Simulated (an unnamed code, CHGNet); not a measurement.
For 1T (CdI2-type) PtSe2, the machine-learned potential CHGNet 0.3.0 (trained on PBE and PBE+U data) gives:

| Item | Value |
|---|---|
| lattice parameter a | 3.766 Å |
| c axis length | 5.824 Å |

### Question
What does r²SCAN+rVV10 (unnamed code, plane waves, PAW) give for the same quantities?

### Answer

- lattice constant a: 3.727 Å (drops by 1.0 %)
- lattice parameter c: 5.293 Å (drops by 9.1 %)

For comparison: lattice constant a 3.727 Å (measured, temperature not stated, no zero-point or thermal correction; as tabulated in Björkman (2014), arXiv:1406.2436); lattice parameter c 5.074 Å (measured, temperature not stated, zero-point anharmonic expansion removed (computed with revB86b-DF2); no thermal correction; as tabulated in Björkman (2014), arXiv:1406.2436).

Changes are worked out from the printed values.

Unless a cell is named, each level is at its own relaxed cell (CHGNet 0.3.0 23.84, r²SCAN+rVV10 21.23 Å³/atom).

Levels without +SOC leave out spin–orbit coupling, which shifts energies and cells of such heavy elements.

Caveats: CHGNet 0.3.0 keeps the 1T structure but sets the layers further apart; its PBE and PBE+U training data hold no dispersion correction. The unnamed code's density-functional and Hartree–Fock values are scalar-relativistic unless marked +SOC, with PAW data made under PBE.
